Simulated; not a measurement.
# Property card for CeO$_{2}$

CeO2:
```cif
data_Ce4O8
_chemical_formula_sum 'Ce4 O8'
_space_group_name_H-M_alt 'Fm-3m'
_space_group_IT_number 225
_space_group_name_Hall '-F 4 2 3'
_cell_length_a 5.43736
_cell_length_b 5.43736
_cell_length_c 5.43736
_cell_angle_alpha 90.000
_cell_angle_beta 90.000
_cell_angle_gamma 90.000
loop_
_atom_site_label
_atom_site_type_symbol
_atom_site_symmetry_multiplicity
_atom_site_Wyckoff_symbol
_atom_site_fract_x
_atom_site_fract_y
_atom_site_fract_z
_atom_site_occupancy
Ce1 Ce 4 a 0.00000 0.00000 0.00000 1
O1 O 8 c 0.25000 0.25000 0.25000 1
```
(The calculation used a cell of 3 atoms; values per cell refer to that cell.)

Space group Fm-3m (No. 225), fluorite; conventional cell a = 5.437 Å, b = 5.437 Å, c = 5.437 Å, α = 90.00°, β = 90.00°, γ = 90.00°.

Method: r²SCAN (plane waves, PAW). Structure relaxed to zero pressure with the same functional. Other levels are named where they apply.

**Cell and energy**

```
Property                                                      Result
-----------------------------------------------------  -------------
Volume per atom                                             13.40 Å³
Density                                                   7.11 g/cm³
Formation energy from the elements (no fitted shifts)  -3.69 eV/atom
```

**Electronic structure**

```
Quantity                                                                                         Result
--------------------------------------------------------------  ---------------------------------------
Band gap                                                                             2.20 eV (indirect)
Valence-band maximum                                            on the K–Γ line, 29 % of the way from K
Conduction-band minimum                                                     at L (4 equivalent valleys)
Smallest direct gap on the standard path                                                        2.30 eV
Electron effective mass                                               1.4, 11, 11 mₑ (principal values)
Electron effective mass with spin–orbit coupling                      1.7, 11, 11 mₑ (principal values)
Weight of the conduction-edge state by species (Voronoi cells)                           Ce 94 %, O 6 %
Hole effective mass                                                 1.1, 1.4, 2.0 mₑ (principal values)
Hole effective mass with spin–orbit coupling                        1.1, 1.4, 2.1 mₑ (principal values)
Weight of the valence-edge state by species (Voronoi cells)                             O 86 %, Ce 14 %
Gap with spin–orbit coupling                                                                    2.12 eV
```

**Magnetism**

```
Quantity                                           Value
--------------  ----------------------------------------
Magnetic order  non-magnetic (starting moments vanished)
```

**Mechanics**

```
Property                                                                      Result
--------------------------------------------  --------------------------------------
Bulk modulus (Birch–Murnaghan fit)                                           191 GPa
Pressure derivative B′                                                           4.4
Elastic constants (relaxed ions, GPa)               C11 = 364, C12 = 106, C44 = 55.2
Mechanical stability                          stable (all eigenvalues of C positive)
Hill bulk and shear moduli                                          192 and 78.2 GPa
Young's modulus                                                              207 GPa
Poisson's ratio                                                                 0.32
Debye temperature from the elastic constants                                   466 K
```

**Dielectric response**

```
Quantity                                                                Value
--------------------------------------------------------  -------------------
Electronic dielectric constant ε∞ (DFPT)                                 6.94
Static dielectric constant ε0 (ions relaxed, cell fixed)                 28.5
Born charges (a third of the trace)                       Ce +5.73, O -2.86 e
```

**Phonons**

```
Quantity                                                                  Result
--------------------------------------------------  ----------------------------
Highest zone-centre frequency (without LO–TO term)                      436 cm⁻¹
Zone-centre stability                                     no imaginary mode at Γ
Dynamical stability on the path                     stable (no imaginary branch)
Zero-point energy                                                  55.3 meV/atom
Vibrational entropy at 300 K                             21.8 J/(K·mol of atoms)
```

**Charges**

```
Property                                       Result
--------------------------------  -------------------
Bader charges                     Ce +2.40, O -1.20 e
```

Measured values beside these (the calculation is for a static lattice, so differences also hold thermal and zero-point effects unless the basis says static lattice):

| quantity | measured | r²SCAN | basis and source |
|---|---|---|---|
| a (Å) | 5.391 | 5.437 | 0 K or low temperature; 0 K; extrapolated to 0 K; as given in arXiv:2411.06536 |
| B₀ (GPa) | 220 | 191 | room temperature; as given in High Pressure Brillouin Spectroscopy and X-ray Diffraction of Cerium Dioxide, PMC8269805 |
| ε∞ | 5.31 | 6.94 | temperature not stated; as given in Toward a consistent prediction of defect chemistry in CeO2 (PMC9835833) |
| C11 (GPa) | 403 | 364 | temperature not stated; as given in Atomistic and experimental study on thermal conductivity of bulk and porous cerium dioxide (PMC6474893) |
| C12 (GPa) | 105 | 106 | temperature not stated; as given in Atomistic and experimental study on thermal conductivity of bulk and porous cerium dioxide (PMC6474893) |
| C44 (GPa) | 60.0 | 55.2 | temperature not stated; as given in Atomistic and experimental study on thermal conductivity of bulk and porous cerium dioxide (PMC6474893) |
| ΔH_f (eV/atom) | -3.76 | -3.69 | room temperature; 298 K; as given in CRC Handbook of Chemistry and Physics, Standard Thermodynamic Properties of Chemical Substances |

The cell was relaxed with r²SCAN under the symmetry of its start. The workflow began spin-polarised and lost its moments. The volume moved by -22 % from the start of the relaxation. The 4f shell is in the valence. No Hubbard U is applied. The references are the lowest solids computed at this level, not always the standard phases (solids in place of the gases). Spin–orbit coupling is left out wherever it is not named.

Potentials: the later of the program's two PAW sets.
